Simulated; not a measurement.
With PBE in a plane-wave PAW code, Al2Se3 in the monoclinic phase (Cc; Pearson symbol mS20) relaxes to a = 11.953 Å, b = 6.842 Å, c = 7.432 Å, β = 121.0°. Al on 4a has 4 nearest neighbours from 2.33 Å (tetrahedral); Al on 4a has 4 nearest neighbours from 2.34 Å (tetrahedral); Se on 4a has 2 nearest neighbours from 2.33 Å (bent); Se on 4a has 3 nearest neighbours from 2.46 Å (trigonal pyramidal). Against the elements it lies at -0.84 eV/atom, with no fitted shifts.

The Kohn–Sham gap is 1.80 eV (smallest direct gap 1.83 eV).

Measured, for comparison: gap (eV) 3.10 [compiled measured gap; temperature not stated; as given in Manish Kothakonda, Aaron D. Kaplan, Eric B. Isaacs et al., ACS Materials Au (2022), arXiv:2208.02841] against 1.80 (no spin–orbit coupling). The calculation is for a static lattice.

The first step of the workflow began from a Materials Project structure, measured or hypothetical; the Crystallography Open Database files this formula in space group No. 9, but the cells were not matched. Its standing as an ambient phase is unchecked. Symmetry was held in the PBE relaxation; whether a distortion lowers the energy is not shown. The references are the lowest solids computed at this level, not always the standard phases. Spin–orbit coupling is left out wherever it is not named.

Potentials: the earlier of the program's two PAW sets.
